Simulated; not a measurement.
Rock-salt LiBr: PBE at its full settings (plane-wave cutoff 520 eV, 10×10×10 k mesh, Fermi–Dirac smearing 0.01 eV, scalar-relativistic PAW data made under PBE) and at cheaper ones, in a cell of 2 atoms with Γ-centred meshes.

```csv
level and setting,lattice constant a (Å),bulk modulus (GPa)
PBE,5.511,25.7
PBE (300 eV cutoff),5.511,25.6
PBE (2×2×2 k mesh),5.849,19.7
PBE (4×4×4 k mesh),5.521,25.7
PBE (6×6×6 k mesh),5.511,25.7
PBE (Fermi-Dirac smearing of 0.3 eV),5.511,25.7
```

Largest shifts from the full settings: lattice constant a +6.13 % (PBE (2×2×2 k mesh)), against a difference of +0.95 % of the full result from the reference 5.459 Å (measured, low temperature, zero-point motion not removed; as tabulated in Doll and Stoll (1998), arXiv:cond-mat/9801031); bulk modulus -23 % (PBE (2×2×2 k mesh)), against a difference of -2.3 % of the full result from the reference 26.3 GPa (measured, 4 K, zero-point motion not removed; as tabulated in Doll and Stoll (1998), arXiv:cond-mat/9801031).

The full settings aren't shown to be converged themselves.

The program's density-functional and Hartree–Fock values are scalar-relativistic unless marked +SOC, with PAW data made under PBE.

Run with cheap settings on purpose, which may leave them unconverged: PBE (2×2×2 k mesh), PBE (300 eV cutoff), PBE (4×4×4 k mesh), PBE (6×6×6 k mesh), PBE (Fermi-Dirac smearing of 0.3 eV).

The program is a code for electronic structure.
